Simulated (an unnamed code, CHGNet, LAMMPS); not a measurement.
**Cohesive energy of fcc Ni: levels of theory against measurement**

Reference value: 4.48 eV/atom (measured, static lattice: zero-point vibration energy added; as tabulated in Mejia-Rodriguez and Trickey (2018), arXiv:1807.09216).

```tsv
level (code)	value (eV/atom)	cell (Å³/atom)	error (eV/atom)
MEAM library.meam-Ni (LAMMPS)	4.45	10.90	-0.03
CHGNet-r²SCAN	4.91	10.53	+0.43
LDA (unnamed code)	6.09	10.03	+1.61
PBE (unnamed code)	4.76	10.89	+0.28
r²SCAN (unnamed code)	4.65	10.52	+0.17
```

Leaving aside CHGNet-r²SCAN (doubt noted below): Closest of the ranked levels: MEAM library.meam-Ni (-0.03 eV/atom). Among them LDA (+1.61 eV/atom) misses by most. Within 0.5 eV/atom: MEAM library.meam-Ni, PBE, r²SCAN.

Free atoms are spin-polarised, in the lowest state found; at levels without +SOC their spin–orbit coupling is left out. Spin-polarised runs: LDA (parallel moments), PBE (parallel moments), r²SCAN (parallel moments). CHGNet-r²SCAN: free atoms can lie outside what these potentials were trained on. Each level is taken at its own relaxed cell. Cutoffs differ between the levels. The unnamed code's density-functional and Hartree–Fock values are scalar-relativistic unless marked +SOC, with PAW data made under PBE.

Empirical potentials (MEAM library.meam-Ni) are fitted to chosen data: where that held the value shown, agreement is built in, and what lay outside the fit can be far off. Machine-learned potentials (CHGNet-r²SCAN) are trained on DFT data: a solid inside that data is no test of them.

Differences are worked out from the printed values.

The unnamed code is a first-principles code.
